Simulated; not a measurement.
VPt2 in space group Immm (No. 71; V on 2a, Pt on 4i), the unnamed program at the PBE level (PAW), all energies at zero smearing, with the estimated change up to a 700 eV cutoff added, with one set of potentials and settings (totals compare only within such a set). Cell of 3 atoms (1 V, 2 Pt): -27960.112 eV.

```
element             reference phase  E (eV/atom)
-------  --------------------------  -----------
V        Im-3m, 1 atoms in the cell   -2912.4140
Pt       Fm-3m, 1 atoms in the cell  -12523.0127
```

Formation energy per atom, worked out: (-27960.112 − 1×(-2912.4140) − 2×(-12523.0127))/3 = -0.558 eV/atom (-54 kJ per mol of atoms), at 0 K, without zero-point energy or fitted corrections.

Measured, for comparison: ΔH_f (eV/atom) -0.39 [room temperature; 298 K; as given in Amanda Wang, Ryan Kingsbury, Matthew McDermott et al., Scientific Reports (2021), doi:10.1038/s41598-021-94550-5] against -0.56. The calculation is for a static lattice.

The workflow started from a Materials Project entry (that database holds measured and hypothetical structures alike); the Crystallography Open Database files this formula in space group No. 71, but the cells were not matched. Whether it is the stable phase at ambient conditions was not checked. Symmetry was held in the PBE relaxation; whether a distortion lowers the energy is not shown. The run is not spin-polarised. The references are the lowest solids computed at this level, not always the standard phases. Scalar-relativistic: spin–orbit coupling is off unless named, which matters more the heavier the elements.

Potentials: the later of the program's two PAW sets.
